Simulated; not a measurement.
**Computed properties of Nb**

Nb:
```xyz
1
Lattice="-1.6512 1.6512 1.6512 1.6512 -1.6512 1.6512 1.6512 1.6512 -1.6512" Properties=species:S:1:pos:R:3 pbc="T T T"
Nb     0.0000     0.0000     0.0000
```

Space group Im-3m (No. 229), bcc (W type); conventional cell a = b = c = 3.3024 Å, α = β = γ = 90.00°.

Method: r²SCAN in a plane-wave PAW code. Geometry: relaxed at this level of theory. Other levels are named where they apply.

Cell and energy:

- Volume per atom = 18.01 Å³
- Density = 8.57 g/cm³

Electronic structure:

* **Electronic character**: metallic (no gap)
* **Density of states at the Fermi level**: 1.4 states/eV per atom (mean over ±0.08 eV)
* **Gap with spin–orbit coupling**: none (metallic)

Mechanics:

* **Bulk modulus (Birch–Murnaghan fit)**: 172 GPa
* **Pressure derivative B′**: 3.7
* **Elastic constants (relaxed ions, GPa)**: C11 = 252, C12 = 137, C44 = 11.8
* **Mechanical stability**: stable (all eigenvalues of C positive)
* **Hill bulk and shear moduli**: 175 and 23.7 GPa
* **Young's modulus**: 68.1 GPa
* **Poisson's ratio**: 0.44
* **Debye temperature from the elastic constants**: 215 K

Measured values beside these (the calculation is for a static lattice, so differences also hold thermal and zero-point effects unless the basis says static lattice):

```tsv
quantity	measured	r²SCAN	basis and source
a (Å)	3.294	3.302	static lattice; 0 K; static lattice: zero-point anharmonic expansion removed; as given in Daniel Mejia-Rodriguez, S. B. Trickey, Physical review. B. (2018), arXiv:1807.09216
B₀ (GPa)	173	172	static lattice; 0 K; 0 K value with the zero-point phonon effect removed; as given in Daniel Mejia-Rodriguez, S. B. Trickey, Physical review. B. (2018), arXiv:1807.09216
C11 (GPa)	253	252	0 K or low temperature; 4 K; as given in Rui Wang, Xiaoxiao Ma, Linfeng Zhang et al., Physical Review Materials (2022), arXiv:2209.12322
C12 (GPa)	133	137	0 K or low temperature; 4 K; as given in Rui Wang, Xiaoxiao Ma, Linfeng Zhang et al., Physical Review Materials (2022), arXiv:2209.12322
C44 (GPa)	30.8	11.8	0 K or low temperature; 4 K; as given in Rui Wang, Xiaoxiao Ma, Linfeng Zhang et al., Physical Review Materials (2022), arXiv:2209.12322
```

The cell was relaxed with r²SCAN under the symmetry of its start. The run is not spin-polarised. As this level gives no gap, shear constants depend on the k-mesh and smearing (Fermi–Dirac, 0.1 eV here). On the denser mesh and wider smearing of the elastic run this cell carries a stress of 0.4 GPa. Spin–orbit coupling is left out wherever it is not named.

Potentials: the earlier of the program's two PAW sets. The files were generated under PBE; for other functionals the program regenerates the frozen cores, and for LDA and PBEsol the local potential too.
